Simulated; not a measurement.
**SiH (quartet): PBE, r2SCAN, PBE0, B3LYP, CAM-B3LYP, wB97M-V, B2PLYP over vertical spin and charge gaps, cc-pVQZ**

How well do these functionals follow the top wave-function level for SiH (quartet) over vertical spin and charge gaps?

Method: cc-pVQZ, all electrons in the functionals, frozen cores in the correlation of double hybrids and RPA; program: unnamed code, Gaussian basis.

Plan: PBE, r2SCAN, PBE0, B3LYP, CAM-B3LYP, wB97M-V, B2PLYP, at charge 0, quartet; charge 0, doublet; charge 0, sextet; charge 1, triplet; charge 1, quintet (not every functional at every point).

9 further runs of the same task are left out: 2 for a known fault of the program, 4 that didn't finish, 3 set aside as unsound or not needed.

**1. The geometry**

The geometry is a PBE0/def2-TZVP stationary point (not a proven minimum).

2 atoms, charge 0, spin multiplicity 4.

Atoms are counted from 1 here; the program's logs count them from 0.

Bond lengths: Si1–H2 1.500 Å.

Coordinates:

```xyz
2
charge 0, multiplicity 4
Si    0.00000    0.00000    0.00000
H     0.00000    0.00000    1.49954
```

No dispersion term is added; wB97M-V holds VV10 nonlocal correlation. B3LYP takes the VWN-RPA correlation.

The geometry shown and the zero of energy belong to the point charge 0, quartet. The yardstick, UCCSDT(Q), and other wave-function levels (R restricted, U unrestricted, valence and pair active spaces) come from earlier runs.

**2. PBE, charge 0, quartet**

The input, in.yaml:

```yaml
crystal:
  periodic: [false, false, false]
  atoms:
    - {symbol: Si, position_ang: [0.000000, 0.000000, 0.000000]}
    - {symbol: H, position_ang: [0.000000, 0.000000, 1.499536]}
basis:
  gaussian: {orbitals: cc-pVQZ}
magnetization: {spin_polarized: true, initial_magnetization: 3}
hamiltonian: {xc: {name: PBE}}
output: {orbitals: {seedname: orbitals}}
```

Launch:

```bash
$ dft run in.yaml --threads 2 --pin off --events-out ev --progress --plain --max-ram 24576MiB --backend cuda --devices 0, --max-vram 18GiB
```

The log of the run:

```text
Functional definition: PBE
  name "PBE"
  cite "Perdew, Burke & Ernzerhof, Phys. Rev. Lett. 77, 3865 (1996) doi:10.1103/PhysRevLett.77.3865"
  parent pbe
  parameter kappa = 0.804
  parameter beta = 0.06672455060314922
  exchange = pbe_x(kappa = kappa, mu = beta*pi^2/3)
  correlation = pbe_c(beta = beta)
365 factors; their error is unknown
mean field evaluation 1: about -7884.8997 eV, gradient 7.9e0 eV
mean field evaluation 2: about -7884.7353 eV, gradient 8.5e0 eV
mean field evaluation 4: about -7885.4487 eV, gradient 4.4e-1 eV
mean field evaluation 8: about -7885.4448 eV, gradient 2.8e-3 eV
mean field -7885.44483418 eV, -289.7847527097 hartree, gradient 6.8e-6 eV, S^2 3.750889; 0 other end points of the search recorded, 0 dependent functions left out
reference -7885.44487011 eV, -289.7847540300 hartree; 9, 6 occupied and 80, 83 virtual orbitals, 365 factors
Total energy: -7885.44487011 eV, -289.7847540300 hartree
```

Wall time 5.5 s (1 × H100 (card shared with other runs) with 2 threads of AMD EPYC 7R13, shared host); peak host memory 0.75 GiB.

From the report: ⟨S²⟩ of the determinant 3.751 (pure quartet: 3.75).

**3. PBE, charge 0, doublet**

Changes to in.yaml since step 2:

```diff
@@ -7,3 +7,3 @@
   gaussian: {orbitals: cc-pVQZ}
-magnetization: {spin_polarized: true, initial_magnetization: 3}
+magnetization: {spin_polarized: true, initial_magnetization: 1}
 hamiltonian: {xc: {name: PBE}}
```

Launched as before.

The log of the run (excerpt; [...] marks lines left out):

```text
Functional definition: PBE
  name "PBE"
  cite "Perdew, Burke & Ernzerhof, Phys. Rev. Lett. 77, 3865 (1996) doi:10.1103/PhysRevLett.77.3865"
  parent pbe
[...]
365 factors; their error is unknown
[...]
mean field -7887.03818220 eV, -289.8433071692 hartree, gradient 4.0e-5 eV, S^2 0.755443; 2 other end points of the search recorded, 0 dependent functions left out
reference -7887.03821481 eV, -289.8433083679 hartree; 8, 7 occupied and 81, 82 virtual orbitals, 365 factors
Total energy: -7887.03821481 eV, -289.8433083679 hartree
```

It took 4 s on 1 × H100 (card shared with other runs) with 2 threads of AMD EPYC 7R13, shared host; peak host memory 0.75 GiB.

From the report: ⟨S²⟩ of the determinant 0.755 (pure doublet: 0.75).

From charge 0, quartet: -153.7 kJ/mol.

**4. PBE, charge 0, sextet**

Changes to in.yaml since step 3:

```diff
@@ -7,3 +7,3 @@
   gaussian: {orbitals: cc-pVQZ}
-magnetization: {spin_polarized: true, initial_magnetization: 1}
+magnetization: {spin_polarized: true, initial_magnetization: 5}
 hamiltonian: {xc: {name: PBE}}
```

Launched as before.

The log of the run (excerpt; [...] marks lines left out):

```text
Functional definition: PBE
  name "PBE"
  cite "Perdew, Burke & Ernzerhof, Phys. Rev. Lett. 77, 3865 (1996) doi:10.1103/PhysRevLett.77.3865"
  parent pbe
[...]
365 factors; their error is unknown
[...]
mean field -7875.34379343 eV, -289.4135463089 hartree, gradient 1.9e-5 eV, S^2 8.750011; 0 other end points of the search recorded, 0 dependent functions left out
reference -7875.34382795 eV, -289.4135475774 hartree; 10, 5 occupied and 79, 84 virtual orbitals, 365 factors
Total energy: -7875.34382795 eV, -289.4135475774 hartree
```

Wall time 5.5 s (1 × H100 (card shared with other runs) with 2 threads of AMD EPYC 7R13, shared host); peak host memory 0.76 GiB.

From the report: ⟨S²⟩ of the determinant 8.750 (pure sextet: 8.75).

From charge 0, quartet: +974.6 kJ/mol.

**5. PBE, charge 1, triplet**

Changes to in.yaml since step 4:

```diff
@@ -7,3 +7,4 @@
   gaussian: {orbitals: cc-pVQZ}
-magnetization: {spin_polarized: true, initial_magnetization: 5}
+total_charge: 1
+magnetization: {spin_polarized: true, initial_magnetization: 2}
 hamiltonian: {xc: {name: PBE}}
```

Launched as before.

The log of the run (excerpt; [...] marks lines left out):

```text
Functional definition: PBE
  name "PBE"
  cite "Perdew, Burke & Ernzerhof, Phys. Rev. Lett. 77, 3865 (1996) doi:10.1103/PhysRevLett.77.3865"
  parent pbe
[...]
365 factors; their error is unknown
[...]
mean field -7876.98221008 eV, -289.4737570101 hartree, gradient 8.7e-5 eV, S^2 2.003257; 1 other end points of the search recorded, 0 dependent functions left out
reference -7876.98225001 eV, -289.4737584777 hartree; 8, 6 occupied and 81, 83 virtual orbitals, 365 factors
Total energy: -7876.98225001 eV, -289.4737584777 hartree
```

It took 7.5 s on 1 × H100 (card shared with other runs) with 2 threads of AMD EPYC 7R13, shared host; peak host memory 0.76 GiB.

From the report: ⟨S²⟩ of the determinant 2.003 (pure triplet: 2.00).

From charge 0, quartet: +816.5 kJ/mol.

**6. PBE, charge 1, quintet**

Changes to in.yaml since step 5:

```diff
@@ -8,3 +8,3 @@
 total_charge: 1
-magnetization: {spin_polarized: true, initial_magnetization: 2}
+magnetization: {spin_polarized: true, initial_magnetization: 4}
 hamiltonian: {xc: {name: PBE}}
```

Launched as before.

The log of the run (excerpt; [...] marks lines left out):

```text
Functional definition: PBE
  name "PBE"
  cite "Perdew, Burke & Ernzerhof, Phys. Rev. Lett. 77, 3865 (1996) doi:10.1103/PhysRevLett.77.3865"
  parent pbe
[...]
365 factors; their error is unknown
[...]
mean field -7870.35488944 eV, -289.2302074688 hartree, gradient 4.8e-5 eV, S^2 6.000011; 0 other end points of the search recorded, 0 dependent functions left out
reference -7870.35493151 eV, -289.2302090147 hartree; 9, 5 occupied and 80, 84 virtual orbitals, 365 factors
Total energy: -7870.35493151 eV, -289.2302090147 hartree
```

It took 8 s on 1 × H100 (card shared with other runs) with 2 threads of AMD EPYC 7R13, shared host; peak host memory 0.76 GiB.

From the report: ⟨S²⟩ of the determinant 6.000 (pure quintet: 6.00).

From charge 0, quartet: +1456.0 kJ/mol.

**7. r2SCAN, charge 0, quartet**

The input, in.yaml:

```yaml
crystal:
  periodic: [false, false, false]
  atoms:
    - {symbol: Si, position_ang: [0.000000, 0.000000, 0.000000]}
    - {symbol: H, position_ang: [0.000000, 0.000000, 1.499536]}
basis:
  gaussian: {orbitals: cc-pVQZ}
magnetization: {spin_polarized: true, initial_magnetization: 3}
hamiltonian: {xc: {name: r2SCAN}}
```

Same command.

The log of the run (excerpt; [...] marks lines left out):

```text
Functional definition: r2SCAN
  name "r2SCAN"
  cite "Furness, Kaplan, Ning, Perdew & Sun, J. Phys. Chem. Lett. 11, 8208 (2020) doi:10.1021/acs.jpclett.0c02405"
  cite "Furness, Kaplan, Ning, Perdew & Sun, J. Phys. Chem. Lett. 11, 9248 (2020) doi:10.1021/acs.jpclett.0c03077"
  parent r2scan
[...]
365 factors; their error is unknown
[...]
mean field -7888.93936112 eV, -289.9131742061 hartree, gradient 3.2e-5 eV, S^2 3.751526; 0 other end points of the search recorded, 0 dependent functions left out
reference -7888.93937523 eV, -289.9131747246 hartree; 9, 6 occupied and 80, 83 virtual orbitals, 365 factors
Total energy: -7888.93937523 eV, -289.9131747246 hartree
```

Run time: 4.7 s. Hardware: 1 × H100 (card shared with other runs) with 2 threads of AMD EPYC 7R13, shared host; peak host memory 0.76 GiB.

From the report: ⟨S²⟩ of the determinant 3.752 (pure quartet: 3.75).

**8. r2SCAN, charge 0, doublet**

Changes to in.yaml since step 7:

```diff
@@ -7,3 +7,4 @@
   gaussian: {orbitals: cc-pVQZ}
-magnetization: {spin_polarized: true, initial_magnetization: 3}
+magnetization: {spin_polarized: true, initial_magnetization: 1}
 hamiltonian: {xc: {name: r2SCAN}}
+output: {forces: true}
```

Launched as before.

The log of the run (excerpt; [...] marks lines left out):

```text
Functional definition: r2SCAN
  name "r2SCAN"
  cite "Furness, Kaplan, Ning, Perdew & Sun, J. Phys. Chem. Lett. 11, 8208 (2020) doi:10.1021/acs.jpclett.0c02405"
  cite "Furness, Kaplan, Ning, Perdew & Sun, J. Phys. Chem. Lett. 11, 9248 (2020) doi:10.1021/acs.jpclett.0c03077"
  parent r2scan
[...]
365 factors; their error is unknown
[...]
mean field -7890.30326981 eV, -289.9632969260 hartree, gradient 1.7e-5 eV, S^2 0.761122; 2 other end points of the search recorded, 0 dependent functions left out
[...]
reference -7890.30328318 eV, -289.9632974173 hartree; 8, 7 occupied and 81, 82 virtual orbitals, 365 factors
Total energy: -7890.30328318 eV, -289.9632974173 hartree
Atom 0 at     0.000000     0.000000     0.000000 Å, force    -0.000000    -0.000000    -0.462378 eV/Å
Atom 1 at     0.000000     0.000000     1.499536 Å, force     0.000000     0.000000     0.462378 eV/Å
Dipole moment:     0.000000    -0.000000     0.049853 e Å
```

Wall time 7 s (1 × H100 (card shared with other runs) with 2 threads of AMD EPYC 7R13, shared host); peak host memory 0.77 GiB.

From the report: ⟨S²⟩ of the determinant 0.761 (pure doublet: 0.75).

From charge 0, quartet: -131.6 kJ/mol.

**9. r2SCAN, charge 0, sextet**

Changes to in.yaml since step 8:

```diff
@@ -7,3 +7,3 @@
   gaussian: {orbitals: cc-pVQZ}
-magnetization: {spin_polarized: true, initial_magnetization: 1}
+magnetization: {spin_polarized: true, initial_magnetization: 5}
 hamiltonian: {xc: {name: r2SCAN}}
```

Launched as before.

The log of the run (excerpt; [...] marks lines left out):

```text
Functional definition: r2SCAN
  name "r2SCAN"
  cite "Furness, Kaplan, Ning, Perdew & Sun, J. Phys. Chem. Lett. 11, 8208 (2020) doi:10.1021/acs.jpclett.0c02405"
  cite "Furness, Kaplan, Ning, Perdew & Sun, J. Phys. Chem. Lett. 11, 9248 (2020) doi:10.1021/acs.jpclett.0c03077"
  parent r2scan
[...]
365 factors; their error is unknown
[...]
mean field -7879.15120289 eV, -289.5534660257 hartree, gradient 1.8e-5 eV, S^2 8.750054; 0 other end points of the search recorded, 0 dependent functions left out
[...]
reference -7879.15121554 eV, -289.5534664908 hartree; 10, 5 occupied and 79, 84 virtual orbitals, 365 factors
Total energy: -7879.15121554 eV, -289.5534664908 hartree
Atom 0 at     0.000000     0.000000     0.000000 Å, force     0.000000     0.000000    -8.761157 eV/Å
Atom 1 at     0.000000     0.000000     1.499536 Å, force    -0.000000    -0.000000     8.761157 eV/Å
Dipole moment:    -0.000000    -0.000000     0.341966 e Å
```

Run time: 2.9 s. Hardware: 1 × H100 (card shared with other runs) with 2 threads of AMD EPYC 7R13, shared host; peak host memory 0.77 GiB.

From the report: ⟨S²⟩ of the determinant 8.750 (pure sextet: 8.75).

From charge 0, quartet: +944.4 kJ/mol.

**10. r2SCAN, charge 1, triplet**

Changes to in.yaml since step 9:

```diff
@@ -7,3 +7,4 @@
   gaussian: {orbitals: cc-pVQZ}
-magnetization: {spin_polarized: true, initial_magnetization: 5}
+total_charge: 1
+magnetization: {spin_polarized: true, initial_magnetization: 2}
 hamiltonian: {xc: {name: r2SCAN}}
```

Same command.

The log of the run (excerpt; [...] marks lines left out):

```text
Functional definition: r2SCAN
  name "r2SCAN"
  cite "Furness, Kaplan, Ning, Perdew & Sun, J. Phys. Chem. Lett. 11, 8208 (2020) doi:10.1021/acs.jpclett.0c02405"
  cite "Furness, Kaplan, Ning, Perdew & Sun, J. Phys. Chem. Lett. 11, 9248 (2020) doi:10.1021/acs.jpclett.0c03077"
  parent r2scan
[...]
365 factors; their error is unknown
[...]
mean field -7880.33485503 eV, -289.5969644394 hartree, gradient 2.8e-5 eV, S^2 2.007166; 1 other end points of the search recorded, 0 dependent functions left out
[...]
reference -7880.33487008 eV, -289.5969649925 hartree; 8, 6 occupied and 81, 83 virtual orbitals, 365 factors
Total energy: -7880.33487008 eV, -289.5969649925 hartree
Atom 0 at     0.000000     0.000000     0.000000 Å, force    -0.000000     0.000000    -0.486174 eV/Å
Atom 1 at     0.000000     0.000000     1.499536 Å, force     0.000000    -0.000000     0.486174 eV/Å
Dipole moment:     0.000000     0.000000     0.015258 e Å
```

Wall time 11 s (1 × H100 (card shared with other runs) with 2 threads of AMD EPYC 7R13, shared host); peak host memory 0.77 GiB.

From the report: ⟨S²⟩ of the determinant 2.007 (pure triplet: 2.00).

From charge 0, quartet: +830.2 kJ/mol.

**11. r2SCAN, charge 1, quintet**

Changes to in.yaml since step 10:

```diff
@@ -8,3 +8,3 @@
 total_charge: 1
-magnetization: {spin_polarized: true, initial_magnetization: 2}
+magnetization: {spin_polarized: true, initial_magnetization: 4}
 hamiltonian: {xc: {name: r2SCAN}}
```

The command is unchanged.

The log of the run (excerpt; [...] marks lines left out):

```text
Functional definition: r2SCAN
  name "r2SCAN"
  cite "Furness, Kaplan, Ning, Perdew & Sun, J. Phys. Chem. Lett. 11, 8208 (2020) doi:10.1021/acs.jpclett.0c02405"
  cite "Furness, Kaplan, Ning, Perdew & Sun, J. Phys. Chem. Lett. 11, 9248 (2020) doi:10.1021/acs.jpclett.0c03077"
  parent r2scan
[...]
365 factors; their error is unknown
[...]
mean field -7874.16601212 eV, -289.3702636441 hartree, gradient 1.8e-5 eV, S^2 6.000054; 0 other end points of the search recorded, 0 dependent functions left out
[...]
reference -7874.16602769 eV, -289.3702642161 hartree; 9, 5 occupied and 80, 84 virtual orbitals, 365 factors
Total energy: -7874.16602769 eV, -289.3702642161 hartree
Atom 0 at     0.000000     0.000000     0.000000 Å, force     0.000000     0.000000    -4.473962 eV/Å
Atom 1 at     0.000000     0.000000     1.499536 Å, force     0.000000    -0.000000     4.473962 eV/Å
Dipole moment:     0.000000     0.000000     0.310308 e Å
```

It took 6.5 s on 1 × H100 (card shared with other runs) with 2 threads of AMD EPYC 7R13, shared host; peak host memory 0.77 GiB.

From the report: ⟨S²⟩ of the determinant 6.000 (pure quintet: 6.00).

From charge 0, quartet: +1425.4 kJ/mol.

**12. PBE0, charge 0, quartet**

The input, in.yaml:

```yaml
crystal:
  periodic: [false, false, false]
  atoms:
    - {symbol: Si, position_ang: [0.000000, 0.000000, 0.000000]}
    - {symbol: H, position_ang: [0.000000, 0.000000, 1.499536]}
basis:
  gaussian: {orbitals: cc-pVQZ}
magnetization: {spin_polarized: true, initial_magnetization: 3}
hamiltonian: {xc: {name: PBE0}}
output: {orbitals: {seedname: orbitals}}
```

Launched as before.

The log of the run (excerpt; [...] marks lines left out):

```text
Functional definition: PBE0
  name "PBE0"
  cite "Adamo & Barone, J. Chem. Phys. 110, 6158 (1999) doi:10.1063/1.478522"
  cite "Perdew, Burke & Ernzerhof, Phys. Rev. Lett. 77, 3865 (1996) doi:10.1103/PhysRevLett.77.3865"
  parent pbe
[...]
387 factors; their error is unknown
[...]
mean field -7886.23432057 eV, -289.8137657993 hartree, gradient 1.4e-5 eV, S^2 3.751232; 0 other end points of the search recorded, 0 dependent functions left out
reference -7886.23434801 eV, -289.8137668076 hartree; 9, 6 occupied and 80, 83 virtual orbitals, 387 factors
Total energy: -7886.23434801 eV, -289.8137668076 hartree
```

Run time: 7.5 s. Hardware: 1 × H100 (card shared with other runs) with 2 threads of AMD EPYC 7R13, shared host; peak host memory 0.77 GiB.

From the report: ⟨S²⟩ of the determinant 3.751 (pure quartet: 3.75).

**13. PBE0, charge 0, doublet**

The input, in.yaml:

```yaml
crystal:
  periodic: [false, false, false]
  atoms:
    - {symbol: Si, position_ang: [0.000000, 0.000000, 0.000000]}
    - {symbol: H, position_ang: [0.000000, 0.000000, 1.499536]}
basis:
  gaussian: {orbitals: cc-pVQZ}
magnetization: {spin_polarized: true, initial_magnetization: 1}
hamiltonian: {xc: {name: PBE0}}
output: {forces: true, orbitals: {seedname: orbitals}}
```

The command is unchanged.

The log of the run (excerpt; [...] marks lines left out):

```text
Functional definition: PBE0
  name "PBE0"
  cite "Adamo & Barone, J. Chem. Phys. 110, 6158 (1999) doi:10.1063/1.478522"
  cite "Perdew, Burke & Ernzerhof, Phys. Rev. Lett. 77, 3865 (1996) doi:10.1103/PhysRevLett.77.3865"
  parent pbe
[...]
387 factors; their error is unknown
[...]
mean field -7887.79271863 eV, -289.8710358717 hartree, gradient 2.3e-5 eV, S^2 0.757538; 1 other end points of the search recorded, 0 dependent functions left out
[...]
reference -7887.79274344 eV, -289.8710367835 hartree; 8, 7 occupied and 81, 82 virtual orbitals, 387 factors
Total energy: -7887.79274344 eV, -289.8710367835 hartree
Atom 0 at     0.000000     0.000000     0.000000 Å, force     0.000000     0.000000    -0.494915 eV/Å
Atom 1 at     0.000000     0.000000     1.499536 Å, force    -0.000000    -0.000000     0.494915 eV/Å
Dipole moment:    -0.000000    -0.000000     0.046588 e Å
```

Run time: 8.5 s. Hardware: 1 × H100 (card shared with other runs) with 2 threads of AMD EPYC 7R13, shared host; peak host memory 0.77 GiB.

From the report: ⟨S²⟩ of the determinant 0.758 (pure doublet: 0.75).

From charge 0, quartet: -150.4 kJ/mol.

**14. PBE0, charge 0, sextet**

Changes to in.yaml since step 13:

```diff
@@ -7,3 +7,3 @@
   gaussian: {orbitals: cc-pVQZ}
-magnetization: {spin_polarized: true, initial_magnetization: 1}
+magnetization: {spin_polarized: true, initial_magnetization: 5}
 hamiltonian: {xc: {name: PBE0}}
```

The command is unchanged.

The log of the run (excerpt; [...] marks lines left out):

```text
Functional definition: PBE0
  name "PBE0"
  cite "Adamo & Barone, J. Chem. Phys. 110, 6158 (1999) doi:10.1063/1.478522"
  cite "Perdew, Burke & Ernzerhof, Phys. Rev. Lett. 77, 3865 (1996) doi:10.1103/PhysRevLett.77.3865"
  parent pbe
[...]
387 factors; their error is unknown
[...]
mean field -7876.22969890 eV, -289.4461027344 hartree, gradient 4.8e-5 eV, S^2 8.750006; 0 other end points of the search recorded, 0 dependent functions left out
[...]
reference -7876.22972513 eV, -289.4461036981 hartree; 10, 5 occupied and 79, 84 virtual orbitals, 387 factors
Total energy: -7876.22972513 eV, -289.4461036981 hartree
Atom 0 at     0.000000     0.000000     0.000000 Å, force     0.000000     0.000000    -8.737127 eV/Å
Atom 1 at     0.000000     0.000000     1.499536 Å, force    -0.000000    -0.000000     8.737127 eV/Å
Dipole moment:    -0.000000    -0.000000     0.356435 e Å
```

It took 3.4 s on 1 × H100 (card shared with other runs) with 2 threads of AMD EPYC 7R13, shared host; peak host memory 0.79 GiB.

From the report: ⟨S²⟩ of the determinant 8.750 (pure sextet: 8.75).

From charge 0, quartet: +965.3 kJ/mol.

**15. PBE0, charge 1, triplet**

Changes to in.yaml since step 14:

```diff
@@ -7,3 +7,4 @@
   gaussian: {orbitals: cc-pVQZ}
-magnetization: {spin_polarized: true, initial_magnetization: 5}
+total_charge: 1
+magnetization: {spin_polarized: true, initial_magnetization: 2}
 hamiltonian: {xc: {name: PBE0}}
```

Same command.

The log of the run (excerpt; [...] marks lines left out):

```text
Functional definition: PBE0
  name "PBE0"
  cite "Adamo & Barone, J. Chem. Phys. 110, 6158 (1999) doi:10.1063/1.478522"
  cite "Perdew, Burke & Ernzerhof, Phys. Rev. Lett. 77, 3865 (1996) doi:10.1103/PhysRevLett.77.3865"
  parent pbe
[...]
387 factors; their error is unknown
[...]
mean field -7877.73850522 eV, -289.5015503441 hartree, gradient 1.8e-5 eV, S^2 2.005438; 0 other end points of the search recorded, 0 dependent functions left out
[...]
reference -7877.73853508 eV, -289.5015514413 hartree; 8, 6 occupied and 81, 83 virtual orbitals, 387 factors
Total energy: -7877.73853508 eV, -289.5015514413 hartree
Atom 0 at     0.000000     0.000000     0.000000 Å, force     0.000000     0.000000    -0.589143 eV/Å
Atom 1 at     0.000000     0.000000     1.499536 Å, force    -0.000000    -0.000000     0.589143 eV/Å
Dipole moment:     0.000000    -0.000000     0.031284 e Å
```

Run time: 9.5 s. Hardware: 1 × H100 (card shared with other runs) with 2 threads of AMD EPYC 7R13, shared host; peak host memory 0.78 GiB.

From the report: ⟨S²⟩ of the determinant 2.005 (pure triplet: 2.00).

From charge 0, quartet: +819.7 kJ/mol.

**16. PBE0, charge 1, quintet**

Changes to in.yaml since step 15:

```diff
@@ -8,3 +8,3 @@
 total_charge: 1
-magnetization: {spin_polarized: true, initial_magnetization: 2}
+magnetization: {spin_polarized: true, initial_magnetization: 4}
 hamiltonian: {xc: {name: PBE0}}
```

Same command.

The log of the run (excerpt; [...] marks lines left out):

```text
Functional definition: PBE0
  name "PBE0"
  cite "Adamo & Barone, J. Chem. Phys. 110, 6158 (1999) doi:10.1063/1.478522"
  cite "Perdew, Burke & Ernzerhof, Phys. Rev. Lett. 77, 3865 (1996) doi:10.1103/PhysRevLett.77.3865"
  parent pbe
[...]
387 factors; their error is unknown
[...]
mean field -7871.25341647 eV, -289.2632277281 hartree, gradient 8.0e-6 eV, S^2 6.000006; 0 other end points of the search recorded, 0 dependent functions left out
[...]
reference -7871.25344795 eV, -289.2632288850 hartree; 9, 5 occupied and 80, 84 virtual orbitals, 387 factors
Total energy: -7871.25344795 eV, -289.2632288850 hartree
Atom 0 at     0.000000     0.000000     0.000000 Å, force     0.000000     0.000000    -4.543201 eV/Å
Atom 1 at     0.000000     0.000000     1.499536 Å, force    -0.000000    -0.000000     4.543201 eV/Å
Dipole moment:    -0.000000     0.000000     0.309464 e Å
```

It took 8.5 s on 1 × H100 (card shared with other runs) with 2 threads of AMD EPYC 7R13, shared host; peak host memory 0.78 GiB.

From the report: ⟨S²⟩ of the determinant 6.000 (pure quintet: 6.00).

From charge 0, quartet: +1445.4 kJ/mol.

[end of part 1 of 3]
